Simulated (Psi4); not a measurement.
# C3H4 (cyclopropene): HF/3-21G

What is the vertical electron affinity of C3H4 (cyclopropene) at HF/3-21G? 

The results are computed with Psi4 1.11.

1 further run of the same task is left out (set aside as unsound or not needed). Runs told in other sessions of the task aren't counted.

**What was measured.**

From NIST CCCBDB, for the gas: dipole moment 0.45 D.

How close the calculation comes is told below.

### Step 1. Starting point

The species is C3H4 (7 atoms), meant as a singlet with charge 0. SMILES: `C1=CC1`. The coordinates come from a PBE0-D4/def2-TZVP relaxation.

Bond lengths: C1–C2 1.287 Å, C1–C3 1.498 Å, C2–C3 1.498 Å, C1–H4 1.076 Å, C2–H5 1.076 Å, C3–H6 1.091 Å, C3–H7 1.091 Å. Some angles: C1–C2–C3 64.6°, C2–C1–C3 64.6°, C1–C3–C2 50.9°, C1–C2–H5 149.8°, C3–C2–H5 145.6°, C2–C1–H4 149.8°, C3–C1–H4 145.6°, C1–C3–H6 119.6°, C1–C3–H7 119.6°, C2–C3–H6 119.6°.

### Step 2. Energy and forces at HF/3-21G

job.json

```json
{
  "schema_name": "qcschema_input",
  "schema_version": 1,
  "molecule": {
    "schema_name": "qcschema_molecule",
    "schema_version": 2,
    "symbols": ["C", "C", "C", "H", "H", "H", "H"],
    "geometry": [-1.42124412, -0.46965363, -0.71180314, 0.40623443, 1.05529866, -1.21180577, 0.64458558, -0.371917, 1.22159456, -3.20325586, -1.30678341, -1.22280398, 1.26736372, 2.42376273, -2.4460048, 0.32208492, 0.6009707, 3.00946444, 1.98423133, -1.93167804, 1.3613398],
    "molecular_charge": 0,
    "molecular_multiplicity": 1,
    "fix_symmetry": "c1",
    "fix_com": true,
    "fix_orientation": true
  },
  "driver": "gradient",
  "model": {
    "method": "hf",
    "basis": "3-21G"
  },
  "keywords": {
    "puream": true,
    "e_convergence": 1e-09,
    "d_convergence": 1e-08,
    "scf_type": "pk",
    "scf_properties": ["LOWDIN_CHARGES", "MULLIKEN_CHARGES", "MAYER_INDICES"]
  }
}
```

The run is started by

```
$ psi4 --qcschema job.json -n 1 --memory 2200MB
```

stdout:

```text
[...]
  Running in c1 symmetry.
[...]
  Nuclear repulsion =   64.112493733963035
[...]
  Multiplicity = 1
[...]
  Nalpha       = 11
  Nbeta        = 11
[...]
    Number of basis functions: 35
[...]
   @RHF iter   1:  -115.13771393440845   -4.28157e-01   5.46371e-03 DIIS/ADIIS
[...]
   @RHF iter   9:  -115.16063426951425   -4.26326e-12   7.39575e-09 DIIS
[...]
    Orbital Energies [Eh]
    ---------------------
    Doubly Occupied:
       1A    -11.193339     2A    -11.192687     3A    -11.183920
       4A     -1.178561     5A     -0.825225     6A     -0.760633
       7A     -0.684405     8A     -0.601747     9A     -0.496280
      10A     -0.426579    11A     -0.356645
[...]
  @RHF Final Energy:  -115.16063426951425
   => Energetics <=
    Nuclear Repulsion Energy =             64.1124937339630350
    One-Electron Energy =                -280.7462128819648797
    Two-Electron Energy =                 101.4730848784875832
    Total Energy =                       -115.1606342695142473
[...]
 Multipole Moments:
 ------------------------------------------------------------------------------------
     Multipole            Electronic (a.u.)      Nuclear  (a.u.)        Total (a.u.)
 ------------------------------------------------------------------------------------
 L = 1.  Multiply by 2.5417464519 to convert [e a0] to [Debye]
 Dipole X            :          1.7561914           -1.8521206           -0.0959292
 Dipole Y            :         -1.0132876            1.0686402            0.0553526
 Dipole Z            :          3.3282931           -3.5100906           -0.1817975
 Magnitude           :                                                    0.2128771
[...]
  Mulliken Charges: (a.u.)
   Center  Symbol    Alpha    Beta     Spin     Total
       1     C     3.12924  3.12924  0.00000 -0.25848
       2     C     3.12924  3.12924  0.00000 -0.25848
       3     C     3.18589  3.18589  0.00000 -0.37177
       4     H     0.37713  0.37713  0.00000  0.24573
       5     H     0.37713  0.37713  0.00000  0.24573
       6     H     0.40068  0.40068  0.00000  0.19864
       7     H     0.40068  0.40068  0.00000  0.19864
   Total alpha = 11.00000, Total beta = 11.00000, Total charge =  0.00000
  Lowdin Charges: (a.u.)
[...]
  -Total Gradient:
     Atom            X                  Y                   Z
    ------   -----------------  -----------------  -----------------
       1        0.014153926246     0.000737996926     0.013129007052
       2        0.001528217796    -0.009787521072     0.016591343925
       3       -0.014490879364     0.008362361056    -0.027457446368
       4       -0.012319807997    -0.006010127764    -0.003191639690
       5        0.006267753004     0.009502514063    -0.008278109271
       6       -0.001418071574     0.004469920883     0.008421316669
       7        0.006278861889    -0.007275144091     0.000785527683
[...]
```

The result, in JSON:

```text
{
 "driver": "gradient",
 "model": {
  "method": "hf",
  "basis": "3-21G"
 },
 "success": true,
 "return_result": [0.014153926245897175, 0.0007379969255597585, 0.013129007051533928, 0.0015282177958062249, -0.009787521071530553, 0.01659134392460565, -0.014490879363710713, 0.00836236105599996, -0.027457446368176652, -0.012319807997059562, -0.00601012776425483, -0.003191639689504505, 0.006267753004430526, 0.009502514062852074, -0.008278109270864531, -0.0014180715740678349, 0.004469920882692796, 0.008421316669144918, 0.006278861888595749, -0.007275144091397373, 0.0007855276830843767],
 "properties": {
  "calcinfo_nbasis": 35,
  "calcinfo_nmo": 35,
  "calcinfo_nalpha": 11,
  "calcinfo_nbeta": 11,
  "calcinfo_natom": 7,
  "nuclear_repulsion_energy": 64.11249373396303,
  "return_energy": -115.16063426951425,
  "return_gradient": [0.014153926245897175, 0.0007379969255597585, 0.013129007051533928, 0.0015282177958062249, -0.009787521071530553, 0.01659134392460565, -0.014490879363710713, 0.00836236105599996, -0.027457446368176652, -0.012319807997059562, -0.00601012776425483, -0.003191639689504505, 0.006267753004430526, 0.009502514062852074, -0.008278109270864531, -0.0014180715740678349, 0.004469920882692796, 0.008421316669144918, 0.006278861888595749, -0.007275144091397373, 0.0007855276830843767],
  "scf_one_electron_energy": -280.7462128819649,
  "scf_two_electron_energy": 101.47308487848758,
  "scf_dipole_moment": [-0.09592917957964175, 0.05535255398546157, -0.18179750615285206],
  "scf_total_energy": -115.16063426951425,
  "scf_total_gradient": [0.014153926245897175, 0.0007379969255597585, 0.013129007051533928, 0.0015282177958062249, -0.009787521071530553, 0.01659134392460565, -0.014490879363710713, 0.00836236105599996, -0.027457446368176652, -0.012319807997059562, -0.00601012776425483, -0.003191639689504505, 0.006267753004430526, 0.009502514062852074, -0.008278109270864531, -0.0014180715740678349, 0.004469920882692796, 0.008421316669144918, 0.006278861888595749, -0.007275144091397373, 0.0007855276830843767],
  "scf_iterations": 9
 }
}
```

Run time: 1.7 s. Hardware: 1 thread of Intel Xeon Platinum 8375C at 2.90GHz (Ice Lake), shared host; peak memory 0.18 GiB.

### Step 3. The doublet anion: a single-point energy at UHF/3-21G

calc.inp

```
memory 2.2 GB

molecule {
  -1 2
  C     -0.752090    -0.248530    -0.376670
  C      0.214970     0.558440    -0.641260
  C      0.341100    -0.196810     0.646440
  H     -1.695090    -0.691520    -0.647080
  H      0.670660     1.282600    -1.294370
  H      0.170440     0.318020     1.592540
  H      1.050010    -1.022200     0.720390
  units angstrom
  symmetry c1
  no_reorient
  no_com
}

set {
  basis         3-21G
  reference     uhf
  puream        true
  e_convergence 1e-09
  d_convergence 1e-08
  scf_type      pk
  maxiter       100
}

result, w = energy('scf', return_wfn=True)
oeprop(w, 'MULLIKEN_CHARGES', 'MAYER_INDICES', 'QUADRUPOLE')
print_variables()
```

The run is started by

```
$ psi4 -n 1 calc.inp calc.out
```

calc.out:

```text
[...]
  Running in c1 symmetry.
[...]
  Nuclear repulsion =   64.112493711741237
[...]
  Multiplicity = 2
[...]
  Nalpha       = 12
  Nbeta        = 11
[...]
    Number of basis functions: 35
[...]
   @UHF iter   1:  -114.92555141438126   -2.15995e-01   1.14275e-02 ADIIS/DIIS
[...]
   @UHF iter  13:  -115.01960618666124   -4.68958e-13   6.33653e-09 DIIS
[...]
   @S^2 Observed:                7.654443446E-01
[...]
  @UHF Final Energy:  -115.01960618666124
   => Energetics <=
    Nuclear Repulsion Energy =             64.1124937117412372
    One-Electron Energy =                -286.9970730519451081
    Two-Electron Energy =                 107.8649731535426213
    Total Energy =                       -115.0196061866612354
  UHF NO Occupations:
  HONO-2 :   10  A 1.9974883
  HONO-1 :   11  A 1.9972317
  HONO-0 :   12  A 1.0000000
  LUNO+0 :   13  A 0.0027683
  LUNO+1 :   14  A 0.0025117
[...]
 Multipole Moments:
 ------------------------------------------------------------------------------------
     Multipole            Electronic (a.u.)      Nuclear  (a.u.)        Total (a.u.)
 ------------------------------------------------------------------------------------
 L = 1.  Multiply by 2.5417464519 to convert [e a0] to [Debye]
 Dipole X            :          2.0354658           -1.8521206            0.1833452
 Dipole Y            :         -1.1744242            1.0686401           -0.1057840
 Dipole Z            :          3.8575697           -3.5100907            0.3474791
 Magnitude           :                                                    0.4068752
 L = 2.  Multiply by 1.3450342976 to convert [e a0^2] to [Debye ang]
 Quadrupole XX       :        -49.5266881           31.5106826          -18.0160055
 Quadrupole XY       :         -8.5841878            8.7571707            0.1729829
[...]
  Mulliken Charges: (a.u.)
   Center  Symbol    Alpha    Beta     Spin     Total
       1     C     3.55125  2.88988  0.66137 -0.44113
       2     C     3.55125  2.88988  0.66137 -0.44113
       3     C     3.12182  3.27509 -0.15327 -0.39691
       4     H     0.42644  0.50398 -0.07753  0.06958
       5     H     0.42644  0.50398 -0.07753  0.06958
       6     H     0.46140  0.46859 -0.00720  0.07001
       7     H     0.46140  0.46859 -0.00720  0.07001
   Total alpha = 12.00000, Total beta = 11.00000, Total charge = -1.00000
  Mayer Bond Indices:
[...]
```

Wall time 1.6 s (1 thread of Intel Xeon Platinum 8375C at 2.90GHz (Ice Lake), shared host); peak memory 0.18 GiB.

### Step 4. Outcome

Level: HF/3-21G.

```
                                         quantity          value
                       singlet C3H4: total energy  -115.16063 Eh
                      singlet C3H4: dipole moment         0.54 D
                        singlet C3H4: HOMO energy       -9.70 eV
                        singlet C3H4: LUMO energy        4.92 eV
                      singlet C3H4: HOMO–LUMO gap       14.62 eV
           singlet C3H4: largest force on an atom     1.653 eV/Å
                      doublet anion: total energy  -115.01961 Eh
doublet anion: HOMO energy (highest over α and β)        2.67 eV
 doublet anion: LUMO energy (lowest over α and β)       14.10 eV
                              doublet anion: ⟨S²⟩          0.765
vertical electron affinity (to the doublet anion)      -3.838 eV
```

The anion lies 3.84 eV (370 kJ/mol) above the neutral: the electron isn't bound at this level, and such a value depends on the basis. Without diffuse functions anions come out too high. Hartree–Fock misses the correlation that binds many anions. The largest force (singlet C3H4) is 1.65 eV/Å: the shape isn't a stationary point for this species at this level. At HF/3-21G: The measured dipole moment is 0.45 D (NIST CCCBDB); the computed value is 0.09 D (20 %) too high. With no_com the log's rotational constants are taken about the origin, not the centre of mass, so they aren't the molecule's. The HOMO (doublet anion) lies at positive energy, 2.67 eV: the electron is unbound at this level or held by a compact basis; values depend on the basis.
